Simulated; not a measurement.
Sb₂S₃ in space group Pnma (No. 62; Pearson symbol oP20), the unnamed program at the PBE level (PAW), all energies at zero smearing, with the estimated change up to a 700 eV cutoff added, with one set of potentials and settings (totals compare only within such a set). Cell of 20 atoms (8 Sb, 12 S): -62705.948 eV.

```json
[
 {"element": "Sb", "reference phase": "R-3m, 2 atoms in the cell", "E (eV/atom)": "-6484.4916"},
 {"element": "S", "reference phase": "Fddd, 32 atoms in the cell", "E (eV/atom)": "-902.0599"}
]
```

Formation energy per atom, worked out: (-62705.948 − 8×(-6484.4916) − 12×(-902.0599))/20 = -0.265 eV/atom (-26 kJ per mol of atoms), at 0 K, without zero-point energy or fitted corrections.

Measured, for comparison: ΔH_f (eV/atom) -0.42 [room temperature; 298 K; as given in Amanda Wang, Ryan Kingsbury, Matthew McDermott et al., Scientific Reports (2021), doi:10.1038/s41598-021-94550-5] against -0.26. The calculation is for a static lattice.

The PBE relaxation kept the symmetry of its start. A crystal of weakly bound chains computed without a dispersion correction: the cell and the soft elastic constants depend strongly on that. The references are the lowest solids computed at this level, not always the standard phases. Spin–orbit coupling is left out wherever it is not named.

Potentials: the later of the program's two PAW sets.
